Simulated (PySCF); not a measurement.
PySCF input (M06-L/def2-TZVPD):

```python
from pyscf import gto, scf, dft

mol = gto.M(
    atom='''
    P    -0.00000000   -0.00000000   -0.98809696
    P     0.00000000    0.00000000    0.98809696
    ''',
    basis='def2-tzvpd',
    charge=1,
    spin=1,
    symmetry='D2h',
    verbose=4,
)

mf = dft.UKS(mol, xc='m06l').density_fit(auxbasis='def2-universal-jkfit')
mf.grids.level = 4
mf.conv_tol = 1e-9
mf.max_cycle = 100
mf.max_memory = 1500
mf.kernel()
if not mf.converged:
    mf = mf.newton()
    mf.kernel(mf.make_rdm1())
mf.analyze()
```

Output:

```
PySCF version 2.14.0

[INPUT] verbose = 4
[INPUT] num. atoms = 2
[INPUT] num. electrons = 29
[INPUT] charge = 1
[INPUT] spin (= nelec alpha-beta = 2S) = 1
[INPUT] symmetry D2h subgroup None
[INPUT] Mole.unit = angstrom
[INPUT] Symbol           X                Y                Z      unit          X                Y                Z       unit  Magmom
[INPUT]  1 P      0.000000000000   0.000000000000  -0.988096960000 AA    0.000000000000   0.000000000000  -1.867232638915 Bohr   0.0
[INPUT]  2 P      0.000000000000   0.000000000000   0.988096960000 AA    0.000000000000   0.000000000000   1.867232638915 Bohr   0.0

nuclear repulsion = 60.2495895023298
point group symmetry = Dooh, use subgroup D2h
symmetry origin: [0. 0. 0.]
symmetry axis x: [1. 0. 0.]
symmetry axis y: [0. 1. 0.]
symmetry axis z: [0. 0. 1.]
num. orbitals of irrep Ag = 19
num. orbitals of irrep B1g = 4
num. orbitals of irrep B2g = 10
num. orbitals of irrep B3g = 10
num. orbitals of irrep Au = 4
num. orbitals of irrep B1u = 19
num. orbitals of irrep B2u = 10
num. orbitals of irrep B3u = 10
number of shells = 30
number of NR pGTOs = 138
number of NR cGTOs = 86
basis = def2-tzvpd
ecp = {}

******** <class 'pyscf.df.df_jk.DFSymAdaptedUKS'> ********
method = DFSymAdaptedUKS
initial guess = minao
damping factor = 0
level_shift factor = 0
DIIS = <class 'pyscf.scf.diis.CDIIS'>
diis_start_cycle = 1
diis_space = 8
diis_damp = 0
SCF conv_tol = 1e-09
SCF conv_tol_grad = None
SCF max_cycles = 100
direct_scf = False
number electrons alpha = 15  beta = 14
XC library pyscf.dft.libxc version 7.1.2
    S. Lehtola, C. Steigemann, M. J. T. Oliveira, and M. A. L. Marques,  SoftwareX 7, 1–5 (2018)
XC functionals = m06l
    Y. Zhao and D. G. Truhlar,  J. Chem. Phys. 125, 194101 (2006)
    Y. Zhao and D. G. Truhlar,  J. Chem. Phys. 125, 194101 (2006)
    Y. Zhao and D. G. Truhlar,  Theor. Chem. Acc. 120, 215 (2008)
radial grids:
    Treutler-Ahlrichs [JCP 102, 346 (1995); DOI:10.1063/1.469408] (M4) radial grids

becke partition: Becke, JCP 88, 2547 (1988); DOI:10.1063/1.454033
pruning grids: <function nwchem_prune>
grids dens level: 4
symmetrized grids: D2h
[...]
beta  HOMO (B2u) = -0.51239330620465  LUMO (B3u) = -0.487047441283467
  HOMO = -0.512393306205  LUMO = -0.487047441283  gap/eV = 0.68970
Extra cycle  E= -682.318453850074  delta_E= -3.64e-12  |g|= 1.15e-06  |ddm|= 5.58e-06
converged SCF energy = -682.318453850074  <S^2> = 0.756092  2S+1 = 2.0060827
**** SCF Summaries ****
Total Energy =                        -682.318453850073524
Nuclear Repulsion Energy =              60.249589502329826
One-electron Energy =                -1055.362708196887070
Two-electron Energy =                  312.794664844483691
Two-electron Coulomb Energy =          358.947719585672928
DFT Exchange-Correlation Energy =      -46.153054741189223
HOMO-LUMO gap [eV] =                     0.689696114381071
Wave-function symmetry = B3u
alpha occupancy for each irrep:     Ag  B1g  B2g  B3g   Au  B1u  B2u  B3u
                                     5    0    1    1    0    4    2    2
beta  occupancy for each irrep:     Ag  B1g  B2g  B3g   Au  B1u  B2u  B3u
                                     5    0    1    1    0    4    2    1
**** MO energy ****
alpha MO #1 (B1u #1), energy= -77.0748601805276 occ= 1
alpha MO #2 (Ag #1), energy= -77.0748384805706 occ= 1
alpha MO #3 (Ag #2), energy= -6.82566142414711 occ= 1
alpha MO #4 (B1u #2), energy= -6.82544220761344 occ= 1
alpha MO #5 (B3u #1), energy= -4.9432460160727 occ= 1
alpha MO #6 (B2g #1), energy= -4.9431347643445 occ= 1
alpha MO #7 (B2u #1), energy= -4.93437149475593 occ= 1
alpha MO #8 (B3g #1), energy= -4.93426036881046 occ= 1
alpha MO #9 (Ag #3), energy= -4.93033002672704 occ= 1
alpha MO #10 (B1u #3), energy= -4.92906681989695 occ= 1
alpha MO #11 (Ag #4), energy= -0.925702212743552 occ= 1
alpha MO #12 (B1u #4), energy= -0.720345865396668 occ= 1
alpha MO #13 (B3u #2), energy= -0.555667482205043 occ= 1
alpha MO #14 (Ag #5), energy= -0.531272555427622 occ= 1
alpha MO #15 (B2u #2), energy= -0.527520289518532 occ= 1
alpha MO #16 (B2g #2), energy= -0.405096040067617 occ= 0
alpha MO #17 (B3g #2), energy= -0.379956053339396 occ= 0
alpha MO #18 (B1u #5), energy= -0.213471035163542 occ= 0
alpha MO #19 (Ag #6), energy= -0.144725451309197 occ= 0
alpha MO #20 (B1g #1), energy= -0.120427260028979 occ= 0
alpha MO #21 (Ag #7), energy= -0.119445452877116 occ= 0
alpha MO #22 (B3u #3), energy= -0.105678720431396 occ= 0
alpha MO #23 (B2u #3), energy= -0.0908283051038827 occ= 0
alpha MO #24 (B1u #6), energy= -0.0831433768377252 occ= 0
alpha MO #25 (Ag #8), energy= -0.0634559871088243 occ= 0
alpha MO #26 (B2g #3), energy= -0.0103966045387835 occ= 0
alpha MO #27 (Au #1), energy= -0.00618694210213278 occ= 0
alpha MO #28 (B1u #7), energy= -0.00585660219598516 occ= 0
alpha MO #29 (B3g #3), energy= -0.00147996043994691 occ= 0
alpha MO #30 (B3u #4), energy= 0.0463996478388484 occ= 0
alpha MO #31 (B1u #8), energy= 0.0506725557722891 occ= 0
alpha MO #32 (B2u #4), energy= 0.0527401408796582 occ= 0
alpha MO #33 (Ag #9), energy= 0.0935676025845122 occ= 0
alpha MO #34 (B3u #5), energy= 0.131680094327617 occ= 0
alpha MO #35 (B1g #2), energy= 0.138052477696037 occ= 0
alpha MO #36 (Ag #10), energy= 0.140364333879319 occ= 0
alpha MO #37 (B2u #5), energy= 0.143971030587251 occ= 0
alpha MO #38 (B1u #9), energy= 0.207460300072015 occ= 0
alpha MO #39 (Au #2), energy= 0.208526063527976 occ= 0
alpha MO #40 (B1u #10), energy= 0.224345098187888 occ= 0
alpha MO #41 (B2g #4), energy= 0.26368817578693 occ= 0
alpha MO #42 (B3g #4), energy= 0.268815447960713 occ= 0
alpha MO #43 (Ag #11), energy= 0.277353674990916 occ= 0
alpha MO #44 (B2g #5), energy= 0.277875660103906 occ= 0
alpha MO #45 (B3g #5), energy= 0.300122785909472 occ= 0
alpha MO #46 (Ag #12), energy= 0.338563969902573 occ= 0
alpha MO #47 (B1u #11), energy= 0.450692024146077 occ= 0
alpha MO #48 (B1u #12), energy= 0.652763118628375 occ= 0
alpha MO #49 (Ag #13), energy= 0.913143142569476 occ= 0
alpha MO #50 (B1g #3), energy= 0.916619099594558 occ= 0
alpha MO #51 (Ag #14), energy= 0.940872468593541 occ= 0
alpha MO #52 (B3u #6), energy= 0.99219350792051 occ= 0
alpha MO #53 (B2u #6), energy= 1.01264375924282 occ= 0
alpha MO #54 (B3u #7), energy= 1.03291018044301 occ= 0
alpha MO #55 (B2u #7), energy= 1.03399432009208 occ= 0
alpha MO #56 (B1g #4), energy= 1.07754504430299 occ= 0
alpha MO #57 (Ag #15), energy= 1.07812990868941 occ= 0
alpha MO #58 (B2g #6), energy= 1.08871349810195 occ= 0
alpha MO #59 (B3g #6), energy= 1.10460849257797 occ= 0
alpha MO #60 (B1u #13), energy= 1.11227966690724 occ= 0
alpha MO #61 (Au #3), energy= 1.11313807112184 occ= 0
alpha MO #62 (B3g #7), energy= 1.14721696141629 occ= 0
alpha MO #63 (B2g #7), energy= 1.14726884482039 occ= 0
alpha MO #64 (B1u #14), energy= 1.15817736877641 occ= 0
alpha MO #65 (B3u #8), energy= 1.24272903492242 occ= 0
alpha MO #66 (B3u #9), energy= 1.25007231569617 occ= 0
alpha MO #67 (B2u #8), energy= 1.26988037311952 occ= 0
alpha MO #68 (B2u #9), energy= 1.27257597923447 occ= 0
alpha MO #69 (Ag #16), energy= 1.31626339695423 occ= 0
alpha MO #70 (B1u #15), energy= 1.40519842040109 occ= 0
alpha MO #71 (Au #4), energy= 1.40754405581064 occ= 0
alpha MO #72 (B2g #8), energy= 1.42310524604902 occ= 0
alpha MO #73 (B3g #8), energy= 1.44984950616937 occ= 0
alpha MO #74 (B1u #16), energy= 1.48176668406156 occ= 0
alpha MO #75 (B2g #9), energy= 1.93454353777684 occ= 0
alpha MO #76 (B3g #9), energy= 1.96069036586218 occ= 0
alpha MO #77 (Ag #17), energy= 2.05210669763968 occ= 0
alpha MO #78 (B1u #17), energy= 2.14007324575115 occ= 0
alpha MO #79 (B3u #10), energy= 6.93941389368663 occ= 0
alpha MO #80 (B2u #10), energy= 6.95527853322644 occ= 0
alpha MO #81 (B2g #10), energy= 7.12076608050706 occ= 0
alpha MO #82 (B3g #10), energy= 7.13707939230135 occ= 0
alpha MO #83 (Ag #18), energy= 7.24196227171372 occ= 0
alpha MO #84 (B1u #18), energy= 7.36584206592315 occ= 0
alpha MO #85 (Ag #19), energy= 12.9724279823908 occ= 0
alpha MO #86 (B1u #19), energy= 14.0046573654234 occ= 0
beta  MO #1 (B1u #1), energy= -77.0722479210776 occ= 1
beta  MO #2 (Ag #1), energy= -77.0722263575831 occ= 1
beta  MO #3 (Ag #2), energy= -6.82457750843805 occ= 1
beta  MO #4 (B1u #2), energy= -6.82432169180778 occ= 1
beta  MO #5 (B3u #1), energy= -4.93834107143612 occ= 1
beta  MO #6 (B2g #1), energy= -4.93822870510823 occ= 1
beta  MO #7 (B2u #1), energy= -4.9332881584452 occ= 1
beta  MO #8 (B3g #1), energy= -4.93317078550222 occ= 1
beta  MO #9 (Ag #3), energy= -4.92950011084561 occ= 1
beta  MO #10 (B1u #3), energy= -4.92804117163747 occ= 1
beta  MO #11 (Ag #4), energy= -0.898070642464301 occ= 1
beta  MO #12 (B1u #4), energy= -0.695537074612472 occ= 1
beta  MO #13 (Ag #5), energy= -0.524899374613639 occ= 1
beta  MO #14 (B2u #2), energy= -0.51239330620465 occ= 1
beta  MO #15 (B3u #2), energy= -0.487047441283467 occ= 0
beta  MO #16 (B3g #2), energy= -0.373569341174933 occ= 0
```
